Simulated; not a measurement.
# Si2H8O: a barrier at many levels of theory, part 3 of 4

Gaussian basis. Earlier steps stand in the parts before.

## (16) RPA on PBE/def2-TZVPP

The inputs:

r/in.yaml

```yaml
crystal:
  periodic: [false, false, false]
  atoms:
    - {symbol: Si, position_ang: [-1.095601, -0.418629, -0.706398]}
    - {symbol: Si, position_ang: [0.830811, -1.204602, 0.371068]}
    - {symbol: H, position_ang: [-1.876786, -1.539653, -1.302013]}
    - {symbol: H, position_ang: [-1.996827, 0.291441, 0.242616]}
    - {symbol: H, position_ang: [-0.753232, 0.516880, -1.812987]}
    - {symbol: H, position_ang: [-0.103191, 2.256826, 1.083373]}
    - {symbol: O, position_ang: [0.604176, 1.881660, 0.553039]}
    - {symbol: H, position_ang: [0.810966, -0.849110, 1.813074]}
    - {symbol: H, position_ang: [0.892965, -2.690969, 0.269863]}
    - {symbol: H, position_ang: [2.055735, -0.654826, -0.263936]}
    - {symbol: H, position_ang: [0.630984, 2.411083, -0.247798]}
basis:
  gaussian: {orbitals: def2-TZVPP}
hamiltonian: {xc: pbe}
correlation: {method: rpa}
```

ts/in.yaml

```yaml
crystal:
  periodic: [false, false, false]
  atoms:
    - {symbol: Si, position_ang: [-0.984181, 0.238086, -0.738431]}
    - {symbol: Si, position_ang: [0.991457, -1.034426, 0.732514]}
    - {symbol: H, position_ang: [-0.549605, -0.750113, -1.754223]}
    - {symbol: H, position_ang: [-1.896023, -0.270081, 0.312200]}
    - {symbol: H, position_ang: [-1.832069, 1.204181, -1.517466]}
    - {symbol: H, position_ang: [0.641734, 1.021403, 0.376132]}
    - {symbol: O, position_ang: [0.116117, 1.649500, -0.290798]}
    - {symbol: H, position_ang: [1.404453, -0.892342, 2.169550]}
    - {symbol: H, position_ang: [0.131123, -2.258511, 0.697343]}
    - {symbol: H, position_ang: [2.240297, -1.394725, -0.011359]}
    - {symbol: H, position_ang: [-0.263303, 2.487129, 0.024438]}
basis:
  gaussian: {orbitals: def2-TZVPP}
hamiltonian: {xc: pbe}
correlation: {method: rpa}
```

p/in.yaml

```yaml
crystal:
  periodic: [false, false, false]
  atoms:
    - {symbol: Si, position_ang: [-1.277333, 0.749242, -1.024217]}
    - {symbol: Si, position_ang: [1.402003, -1.339360, 1.118524]}
    - {symbol: H, position_ang: [-0.357295, -0.333027, -1.445025]}
    - {symbol: H, position_ang: [-2.000889, 0.342593, 0.211452]}
    - {symbol: H, position_ang: [-2.286975, 0.992135, -2.091170]}
    - {symbol: H, position_ang: [0.988579, 0.073503, 1.310850]}
    - {symbol: O, position_ang: [-0.330281, 2.073259, -0.771709]}
    - {symbol: H, position_ang: [2.212219, -1.781095, 2.282764]}
    - {symbol: H, position_ang: [0.195106, -2.197825, 1.007158]}
    - {symbol: H, position_ang: [2.210823, -1.458562, -0.120383]}
    - {symbol: H, position_ang: [-0.755955, 2.879238, -0.478343]}
basis:
  gaussian: {orbitals: def2-TZVPP}
hamiltonian: {xc: pbe}
correlation: {method: rpa}
```

One command serves all of them, each in its own folder.

Launch:

```
> dft run in.yaml --threads 4 --pin off --events-out ev --progress --plain --max-ram 9574MiB
```

Log of r (excerpt; [...] marks lines left out):

```text
Functional definition: PBE
  name "PBE"
  cite "Perdew, Burke & Ernzerhof, Phys. Rev. Lett. 77, 3865 (1996) doi:10.1103/PhysRevLett.77.3865"
  parent pbe
[...]
1294 factors; integrals over basis functions are off by at most 1.0e-3 eV
[...]
mean field -17922.96860577 eV, -658.6569476377 hartree, gradient 1.7e-6 eV, S^2 0.000000; 0 other end points of the search recorded, 0 dependent functions left out
11 core orbitals not correlated: weight in the atoms' cores, before any rotation towards them, 1.000 or more for the frozen orbitals, at most 0.000 for the correlated occupied ones
reference -17888.25889682 eV, -657.3813893609 hartree; 11, 11 occupied and 205, 205 virtual orbitals, 1294 factors
Total energy: -17914.58130790 eV, -658.3487201261 hartree
```

Output in ts (excerpt; [...] marks lines left out):

```text
[... 4 set-up lines as earlier in the session ...]
[...]
1291 factors; integrals over basis functions are off by at most 1.0e-3 eV
[...]
mean field -17921.38483226 eV, -658.5987450347 hartree, gradient 1.3e-6 eV, S^2 0.000000; 0 other end points of the search recorded, 0 dependent functions left out
11 core orbitals not correlated: weight in the atoms' cores, before any rotation towards them, 1.000 or more for the frozen orbitals, at most 0.000 for the correlated occupied ones
reference -17885.63433718 eV, -657.2849385729 hartree; 11, 11 occupied and 205, 205 virtual orbitals, 1291 factors
Total energy: -17912.63354965 eV, -658.2771413307 hartree
```

Output in p (excerpt; [...] marks lines left out):

```text
[... 4 set-up lines as earlier in the session ...]
[...]
1284 factors; integrals over basis functions are off by at most 9.0e-4 eV
[...]
mean field -17923.54844441 eV, -658.6782563147 hartree, gradient 3.0e-6 eV, S^2 0.000000; 0 other end points of the search recorded, 0 dependent functions left out
11 core orbitals not correlated: weight in the atoms' cores, before any rotation towards them, 1.000 or more for the frozen orbitals, at most 0.000 for the correlated occupied ones
reference -17889.29603816 eV, -657.4195036021 hartree; 11, 11 occupied and 205, 205 virtual orbitals, 1284 factors
Total energy: -17915.41065247 eV, -658.3791979769 hartree
```

They took 3.8 s (r), 4.2 s (ts), 3.5 s (p) on 4 threads of Arm Neoverse V1, shared host.

Barrier 187.9 kJ/mol; end less start -80.0 kJ/mol.

## (17) CCSD(T)/def2-TZVPP

Each input of step 16 (r, ts, p) changes in the same lines:

```diff
-hamiltonian: {xc: pbe}
-correlation: {method: rpa}
+correlation: {method: ccsd_t}
```

The same command starts each run, in its folder.

Launch:

```
> dft run in.yaml --threads 4 --pin off --events-out ev --progress --plain --max-ram 9574MiB
```

r printed (excerpt; [...] marks lines left out):

```text
Functional definition: HF
  name "HF"
  cite "Fock, Z. Phys. 61, 126 (1930) doi:10.1007/BF01340294"
[... 1 set-up line as earlier in the session ...]
[...]
1294 factors; integrals over basis functions are off by at most 1.0e-3 eV
[...]
mean field -17889.51929280 eV, -657.4277080588 hartree, gradient 6.0e-6 eV, S^2 0.000000; 0 other end points of the search recorded, 0 dependent functions left out
11 core orbitals not correlated: weight in the atoms' cores, before any rotation towards them, 1.000 or more for the frozen orbitals, at most 0.000 for the correlated occupied ones
reference -17889.51929280 eV, -657.4277080588 hartree; 11, 11 occupied and 205, 205 virtual orbitals, 1294 factors
second order -14.43466426 eV of doubles, -0.00000000 eV of singles
cycle   1  -15.41038282 eV  change   -9.8e-1 eV  update   8.7e-2
[...]
cycle   9  -15.94240489 eV  change   -6.6e-6 eV  update   1.1e-5
perturbative correction -0.47960546 eV, -0.0176251756 hartree
Total energy: -17905.94130315 eV, -658.0312058080 hartree
```

ts printed (excerpt; [...] marks lines left out):

```text
[... 4 set-up lines as earlier in the session ...]
[...]
1291 factors; integrals over basis functions are off by at most 1.0e-3 eV
[...]
mean field -17887.02899812 eV, -657.3361914170 hartree, gradient 1.7e-6 eV, S^2 0.000000; 0 other end points of the search recorded, 0 dependent functions left out
11 core orbitals not correlated: weight in the atoms' cores, before any rotation towards them, 1.000 or more for the frozen orbitals, at most 0.000 for the correlated occupied ones
reference -17887.02899812 eV, -657.3361914170 hartree; 11, 11 occupied and 205, 205 virtual orbitals, 1291 factors
second order -15.03026896 eV of doubles, -0.00000000 eV of singles
cycle   1  -15.83535274 eV  change   -8.1e-1 eV  update   9.4e-2
[...]
cycle  10  -16.38939157 eV  change    1.6e-5 eV  update   1.0e-5
perturbative correction -0.58205542 eV, -0.0213901421 hartree
Total energy: -17904.00044511 eV, -657.9598805903 hartree
```

Log of p (excerpt; [...] marks lines left out):

```text
[... 4 set-up lines as earlier in the session ...]
[...]
1284 factors; integrals over basis functions are off by at most 9.0e-4 eV
[...]
mean field -17890.59644751 eV, -657.4672927643 hartree, gradient 2.3e-6 eV, S^2 0.000000; 0 other end points of the search recorded, 0 dependent functions left out
11 core orbitals not correlated: weight in the atoms' cores, before any rotation towards them, 1.000 or more for the frozen orbitals, at most 0.000 for the correlated occupied ones
reference -17890.59644751 eV, -657.4672927643 hartree; 11, 11 occupied and 205, 205 virtual orbitals, 1284 factors
second order -14.21553770 eV of doubles, -0.00000000 eV of singles
cycle   1  -15.13623494 eV  change   -9.2e-1 eV  update   8.9e-2
[...]
cycle   8  -15.68950308 eV  change   -1.2e-5 eV  update   2.7e-5
perturbative correction -0.44305360 eV, -0.0162819196 hartree
Total energy: -17906.72900419 eV, -658.0601532873 hartree
```

Times: 60 s (r), 63 s (ts), 58 s (p) on 4 threads of Arm Neoverse V1, shared host; peak memory 3.5 GiB.

At this level: barrier 187.3 kJ/mol, step energy -76.0 kJ/mol.

## (18) MP2/def2-QZVPP

Each input of step 17 (r, ts, p) changes in the same lines:

```diff
-  gaussian: {orbitals: def2-TZVPP}
-correlation: {method: ccsd_t}
+  gaussian: {orbitals: "def2-QZVPP.json"}
+correlation: {method: mp2}
```

The basis file named in the input lies beside it (Basis Set Exchange, JSON).

One command serves all of them, each in its own folder.

Launch:

```
> dft run in.yaml --threads 4 --pin off --events-out ev --progress --plain --max-ram 9574MiB
```

Output in r (excerpt; [...] marks lines left out):

```text
[... 4 set-up lines as earlier in the session ...]
[...]
2568 factors; integrals over basis functions are off by at most 8.6e-4 eV
[...]
mean field -17890.11310491 eV, -657.4495302511 hartree, gradient 8.1e-7 eV, S^2 0.000000; 0 other end points of the search recorded, 0 dependent functions left out
11 core orbitals not correlated: weight in the atoms' cores, before any rotation towards them, 1.000 or more for the frozen orbitals, at most 0.000 for the correlated occupied ones
reference -17890.11310491 eV, -657.4495302511 hartree; 11, 11 occupied and 415, 415 virtual orbitals, 2568 factors
second order -15.53335060 eV of doubles, -0.00000000 eV of singles
Total energy: -17905.64645550 eV, -658.0203703566 hartree
```

Log of ts (excerpt; [...] marks lines left out):

```text
[... 4 set-up lines as earlier in the session ...]
[...]
2564 factors; integrals over basis functions are off by at most 8.5e-4 eV
[...]
mean field -17887.63101916 eV, -657.3583152824 hartree, gradient 4.6e-6 eV, S^2 0.000000; 0 other end points of the search recorded, 0 dependent functions left out
11 core orbitals not correlated: weight in the atoms' cores, before any rotation towards them, 1.000 or more for the frozen orbitals, at most 0.000 for the correlated occupied ones
reference -17887.63101916 eV, -657.3583152824 hartree; 11, 11 occupied and 415, 415 virtual orbitals, 2564 factors
second order -16.12986945 eV of doubles, -0.00000000 eV of singles
Total energy: -17903.76088861 eV, -657.9510770515 hartree
```

Log of p (excerpt; [...] marks lines left out):

```text
[... 4 set-up lines as earlier in the session ...]
[...]
2560 factors; integrals over basis functions are off by at most 7.9e-4 eV
[...]
mean field -17891.21683685 eV, -657.4900916518 hartree, gradient 2.5e-6 eV, S^2 0.000000; 0 other end points of the search recorded, 0 dependent functions left out
11 core orbitals not correlated: weight in the atoms' cores, before any rotation towards them, 1.000 or more for the frozen orbitals, at most 0.000 for the correlated occupied ones
reference -17891.21683685 eV, -657.4900916518 hartree; 11, 11 occupied and 415, 415 virtual orbitals, 2560 factors
second order -15.29353724 eV of doubles, -0.00000000 eV of singles
Total energy: -17906.51037409 eV, -658.0521187791 hartree
```

Wall times: 25 s (r), 26 s (ts), 22 s (p) on 4 threads of Arm Neoverse V1, shared host; peak memory 2.2 GiB.

Barrier 181.9 kJ/mol; end less start -83.4 kJ/mol.

## (19) Hartree-Fock/STO-3G

The same edit goes into each in.yaml of step 18 (r, ts, p):

```diff
-  gaussian: {orbitals: "def2-QZVPP.json"}
-correlation: {method: mp2}
+  gaussian: {orbitals: STO-3G}
+hamiltonian: {xc: hf}
```

The same command starts each run, in its folder.

Launch:

```
> dft run in.yaml --threads 4 --pin off --events-out ev --progress --plain --max-ram 9574MiB
```

Log of r (excerpt; [...] marks lines left out):

```text
[... 4 set-up lines as earlier in the session ...]
[...]
363 factors; integrals over basis functions are off by at most 4.6e-5 eV
[...]
mean field -17678.05414044 eV, -649.6565070456 hartree, gradient 2.7e-5 eV, S^2 0.000000; 0 other end points of the search recorded, 0 dependent functions left out
reference -17678.05414044 eV, -649.6565070456 hartree; 22, 22 occupied and 9, 9 virtual orbitals, 363 factors
Total energy: -17678.05414044 eV, -649.6565070456 hartree
```

Output in ts (excerpt; [...] marks lines left out):

```text
[... 4 set-up lines as earlier in the session ...]
[...]
377 factors; integrals over basis functions are off by at most 4.0e-5 eV
[...]
mean field -17674.51471613 eV, -649.5264356013 hartree, gradient 8.7e-5 eV, S^2 0.000000; 0 other end points of the search recorded, 0 dependent functions left out
reference -17674.51471613 eV, -649.5264356013 hartree; 22, 22 occupied and 9, 9 virtual orbitals, 377 factors
Total energy: -17674.51471613 eV, -649.5264356013 hartree
```

p printed (excerpt; [...] marks lines left out):

```text
[... 4 set-up lines as earlier in the session ...]
[...]
362 factors; integrals over basis functions are off by at most 4.4e-5 eV
[...]
mean field -17678.42203071 eV, -649.6700267637 hartree, gradient 3.5e-5 eV, S^2 0.000000; 0 other end points of the search recorded, 0 dependent functions left out
reference -17678.42203071 eV, -649.6700267637 hartree; 22, 22 occupied and 9, 9 virtual orbitals, 362 factors
Total energy: -17678.42203071 eV, -649.6700267637 hartree
```

They took 0.1 s (r), 0.1 s (ts), 0.1 s (p) on 4 threads of Arm Neoverse V1, shared host.

This gives 341.5 kJ/mol for the barrier and -35.5 kJ/mol for the step.

## (20) PBE-D4/STO-3G

The same edit goes into each in.yaml of step 19 (r, ts, p):

```diff
-hamiltonian: {xc: hf}
+hamiltonian: {xc: pbe, dispersion: d4}
```

One command serves all of them, each in its own folder.

Launch:

```
> dft run in.yaml --threads 4 --pin off --events-out ev --progress --plain --max-ram 9574MiB
```

Output in r (excerpt; [...] marks lines left out):

```text
[... 4 set-up lines as earlier in the session ...]
[...]
363 factors; integrals over basis functions are off by at most 4.6e-5 eV
[...]
mean field -17708.00896247 eV, -650.7573264511 hartree, gradient 1.3e-5 eV, S^2 0.000000; 0 other end points of the search recorded, 0 dependent functions left out
reference -17708.00898577 eV, -650.7573273075 hartree; 22, 22 occupied and 9, 9 virtual orbitals, 363 factors
Total energy: -17708.19881767 eV, -650.7643035010 hartree
```

Log of ts (excerpt; [...] marks lines left out):

```text
[... 4 set-up lines as earlier in the session ...]
[...]
377 factors; integrals over basis functions are off by at most 4.0e-5 eV
[...]
mean field -17706.39620361 eV, -650.6980586561 hartree, gradient 5.6e-6 eV, S^2 0.000000; 0 other end points of the search recorded, 0 dependent functions left out
reference -17706.39622581 eV, -650.6980594723 hartree; 22, 22 occupied and 9, 9 virtual orbitals, 377 factors
Total energy: -17706.60285960 eV, -650.7056531239 hartree
```

Output in p (excerpt; [...] marks lines left out):

```text
[... 4 set-up lines as earlier in the session ...]
[...]
362 factors; integrals over basis functions are off by at most 4.4e-5 eV
[...]
mean field -17708.46334656 eV, -650.7740247587 hartree, gradient 1.2e-5 eV, S^2 0.000000; 0 other end points of the search recorded, 0 dependent functions left out
reference -17708.46337055 eV, -650.7740256402 hartree; 22, 22 occupied and 9, 9 virtual orbitals, 362 factors
Total energy: -17708.62454260 eV, -650.7799486035 hartree
```

Times: 0.35 s (r), 0.35 s (ts), 0.35 s (p) on 4 threads of Arm Neoverse V1, shared host.

This gives 154.0 kJ/mol for the barrier and -41.1 kJ/mol for the step.

## (21) B3LYP-D4/6-31G

Each input of step 20 (r, ts, p) changes in the same lines:

```diff
-  gaussian: {orbitals: STO-3G}
-hamiltonian: {xc: pbe, dispersion: d4}
+  gaussian: {orbitals: 6-31G}
+hamiltonian: {xc: {name: B3LYP}, dispersion: d4}
```

One command serves all of them, each in its own folder.

Launch:

```
> dft run in.yaml --threads 4 --pin off --events-out ev --progress --plain --max-ram 9574MiB
```

r printed (excerpt; [...] marks lines left out):

```text
[... 6 set-up lines as earlier in the session ...]
[...]
611 factors; integrals over basis functions are off by at most 2.7e-4 eV
[...]
mean field -17930.01111763 eV, -658.9157551747 hartree, gradient 2.6e-5 eV, S^2 0.000000; 0 other end points of the search recorded, 0 dependent functions left out
reference -17930.01137913 eV, -658.9157647848 hartree; 22, 22 occupied and 29, 29 virtual orbitals, 611 factors
Total energy: -17930.31680539 eV, -658.9269889927 hartree
```

Output in ts (excerpt; [...] marks lines left out):

```text
[... 6 set-up lines as earlier in the session ...]
[...]
611 factors; integrals over basis functions are off by at most 2.5e-4 eV
[...]
mean field -17928.06708756 eV, -658.8443133875 hartree, gradient 6.0e-5 eV, S^2 0.000000; 0 other end points of the search recorded, 0 dependent functions left out
reference -17928.06734455 eV, -658.8443228316 hartree; 22, 22 occupied and 29, 29 virtual orbitals, 611 factors
Total energy: -17928.40084809 eV, -658.8565788607 hartree
```

p printed (excerpt; [...] marks lines left out):

```text
[... 6 set-up lines as earlier in the session ...]
[...]
611 factors; integrals over basis functions are off by at most 2.7e-4 eV
[...]
mean field -17930.10646161 eV, -658.9192590016 hartree, gradient 2.5e-5 eV, S^2 0.000000; 0 other end points of the search recorded, 0 dependent functions left out
reference -17930.10674108 eV, -658.9192692717 hartree; 22, 22 occupied and 29, 29 virtual orbitals, 611 factors
Total energy: -17930.36336925 eV, -658.9287001832 hartree
```

They took 0.65 s (r), 0.7 s (ts), 0.6 s (p) on 4 threads of Arm Neoverse V1, shared host.

This gives 184.9 kJ/mol for the barrier and -4.5 kJ/mol for the step.

## (22) SPW92/def2-SVP

The same edit goes into each in.yaml of step 21 (r, ts, p):

```diff
-  gaussian: {orbitals: 6-31G}
-hamiltonian: {xc: {name: B3LYP}, dispersion: d4}
+  gaussian: {orbitals: def2-SVP}
+hamiltonian: {xc: lda}
```

The same command starts each run, in its folder.

Launch:

```
> dft run in.yaml --threads 4 --pin off --events-out ev --progress --plain --max-ram 9574MiB
```

Output in r (excerpt; [...] marks lines left out):

```text
[... 5 set-up lines as earlier in the session ...]
[...]
999 factors; their error is unknown
[...]
mean field -17845.14106642 eV, -655.7968383198 hartree, gradient 1.5e-5 eV, S^2 0.000000; 0 other end points of the search recorded, 0 dependent functions left out
reference -17845.14110218 eV, -655.7968396340 hartree; 22, 22 occupied and 68, 68 virtual orbitals, 999 factors
Total energy: -17845.14110218 eV, -655.7968396340 hartree
```

ts printed (excerpt; [...] marks lines left out):

```text
[... 5 set-up lines as earlier in the session ...]
[...]
999 factors; their error is unknown
[...]
mean field -17843.90422863 eV, -655.7513853694 hartree, gradient 3.6e-5 eV, S^2 0.000000; 0 other end points of the search recorded, 0 dependent functions left out
reference -17843.90426466 eV, -655.7513866935 hartree; 22, 22 occupied and 68, 68 virtual orbitals, 999 factors
Total energy: -17843.90426466 eV, -655.7513866935 hartree
```

Output in p (excerpt; [...] marks lines left out):

```text
[... 5 set-up lines as earlier in the session ...]
[...]
999 factors; their error is unknown
[...]
mean field -17845.52273997 eV, -655.8108645640 hartree, gradient 4.8e-5 eV, S^2 0.000000; 0 other end points of the search recorded, 0 dependent functions left out
reference -17845.52277807 eV, -655.8108659643 hartree; 22, 22 occupied and 68, 68 virtual orbitals, 999 factors
Total energy: -17845.52277807 eV, -655.8108659643 hartree
```

Times: 0.4 s (r), 0.45 s (ts), 0.4 s (p) on 4 threads of Arm Neoverse V1, shared host.

At this level: barrier 119.3 kJ/mol, step energy -36.8 kJ/mol.

## (23) PBE-D4/def2-SVP

The same edit goes into each in.yaml of step 22 (r, ts, p):

```diff
-hamiltonian: {xc: lda}
+hamiltonian: {xc: pbe, dispersion: d4}
```

One command serves all of them, each in its own folder.

Launch:

```
> dft run in.yaml --threads 4 --pin off --events-out ev --progress --plain --max-ram 9574MiB
```

Output in r (excerpt; [...] marks lines left out):

```text
[... 4 set-up lines as earlier in the session ...]
[...]
999 factors; their error is unknown
[...]
mean field -17914.57434222 eV, -658.3484641420 hartree, gradient 4.7e-5 eV, S^2 0.000000; 0 other end points of the search recorded, 0 dependent functions left out
reference -17914.57437991 eV, -658.3484655269 hartree; 22, 22 occupied and 68, 68 virtual orbitals, 999 factors
Total energy: -17914.76421180 eV, -658.3554417204 hartree
```

ts printed (excerpt; [...] marks lines left out):

```text
[... 4 set-up lines as earlier in the session ...]
[...]
999 factors; their error is unknown
[...]
mean field -17912.97473794 eV, -658.2896797689 hartree, gradient 2.8e-5 eV, S^2 0.000000; 0 other end points of the search recorded, 0 dependent functions left out
reference -17912.97477586 eV, -658.2896811624 hartree; 22, 22 occupied and 68, 68 virtual orbitals, 999 factors
Total energy: -17913.18140965 eV, -658.2972748140 hartree
```

Log of p (excerpt; [...] marks lines left out):

```text
[... 4 set-up lines as earlier in the session ...]
[...]
999 factors; their error is unknown
[...]
mean field -17915.01869502 eV, -658.3647938061 hartree, gradient 2.5e-5 eV, S^2 0.000000; 0 other end points of the search recorded, 0 dependent functions left out
reference -17915.01873519 eV, -658.3647952822 hartree; 22, 22 occupied and 68, 68 virtual orbitals, 999 factors
Total energy: -17915.17990723 eV, -658.3707182455 hartree
```

Wall times: 0.65 s (r), 0.7 s (ts), 0.65 s (p) on 4 threads of Arm Neoverse V1, shared host.

This gives 152.7 kJ/mol for the barrier and -40.1 kJ/mol for the step.

(Continued in part 4 of 4.)
